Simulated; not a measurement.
## Computed properties of ZrB2

ZrB2:
```
CELL_PARAMETERS angstrom
      3.17107     0.00000     0.00000
     -1.58553     2.74623     0.00000
      0.00000     0.00000     3.54225
ATOMIC_POSITIONS crystal
  Zr 0.00000 0.00000 0.00000
  B  0.33333 0.66667 0.50000
  B  0.66667 0.33333 0.50000
```

Space group P6/mmm (No. 191); conventional cell a = 3.171 Å, b = 3.171 Å, c = 3.542 Å, α = 90.00°, β = 90.00°, γ = 120.00°.

Method: DFT-PBE with PAW potentials. Geometry: relaxed at this level of theory. Other levels are named where they apply.

### Cell and energy

```json
{
  "volume_per_atom": "10.28 Å³",
  "density": "6.07 g/cm³",
  "Formation energy from the elements (no fitted shifts)": "-1.02 eV/atom"
}
```

### Electronic structure

```json
{
  "electronic_character": "metallic (no gap)",
  "Density of states at the Fermi level": "0.09 states/eV per atom (mean over ±0.08 eV)",
  "Gap with spin–orbit coupling": "none (metallic)"
}
```

### Mechanics

```json
{
 "Bulk modulus (Birch–Murnaghan fit)": "238 GPa",
 "Pressure derivative B′": "3.9",
 "Elastic constants (relaxed ions, GPa)": "C11 = 563, C12 = 55.3, C13 = 120, C33 = 432, C44 = 251",
 "mechanical_stability": "stable (all eigenvalues of C positive)",
 "hill_bulk_and_shear_moduli": "238 and 232 GPa",
 "Young's modulus": "525 GPa",
 "Poisson's ratio": "0.13",
 "debye_temperature_from_the_elastic_constants": "927 K"
}
```

### Phonons

```json
{
 "highest_zone_centre_frequency": "766 cm⁻¹",
 "zone_centre_stability": "no imaginary mode at Γ",
 "dynamical_stability_on_the_path": "stable (no imaginary branch)",
 "zero_point_energy": "89.1 meV/atom",
 "Vibrational entropy at 300 K": "12.3 J/(K·mol of atoms)"
}
```

### Charges

```json
{
 "bader_charges": "Zr +1.56, B -0.78 e"
}
```

Measured values beside these (the calculation is for a static lattice, so differences also hold thermal and zero-point effects unless the basis says static lattice):

```tsv
quantity	measured	PBE	basis and source
a (Å)	3.170	3.171	room temperature; as given in Yanhui Zhang, Alessandro Lunghi, Stefano Sanvito, Acta Materialia (2020), arXiv:1911.03307
c (Å)	3.532	3.542	room temperature; as given in Yanhui Zhang, Alessandro Lunghi, Stefano Sanvito, Acta Materialia (2020), arXiv:1911.03307
C11 (GPa)	568	563	room temperature; as given in Yanhui Zhang, Alessandro Lunghi, Stefano Sanvito, Acta Materialia (2020), arXiv:1911.03307
C12 (GPa)	57.0	55.3	room temperature; as given in Yanhui Zhang, Alessandro Lunghi, Stefano Sanvito, Acta Materialia (2020), arXiv:1911.03307
C13 (GPa)	121	120	room temperature; as given in Yanhui Zhang, Alessandro Lunghi, Stefano Sanvito, Acta Materialia (2020), arXiv:1911.03307
C33 (GPa)	441	432	room temperature; as given in Yanhui Zhang, Alessandro Lunghi, Stefano Sanvito, Acta Materialia (2020), arXiv:1911.03307
ΔH_f (eV/atom)	-1.11	-1.02	room temperature; 298 K; as given in Amanda Wang, Ryan Kingsbury, Matthew McDermott et al., Scientific Reports (2021), doi:10.1038/s41598-021-94550-5
```

Symmetry was held in the PBE relaxation. No spin polarisation was allowed. As this level gives no gap, shear constants depend on the k-mesh and smearing (Fermi–Dirac, 0.1 eV here). As this level gives no gap, phonon frequencies hold no LO–TO term and depend on the k-mesh and smearing (Fermi–Dirac, 0.1 eV here). The references are the lowest solids computed at this level, not always the standard phases. Spin–orbit coupling is left out wherever it is not named.

Potentials: the later of the program's two PAW sets.
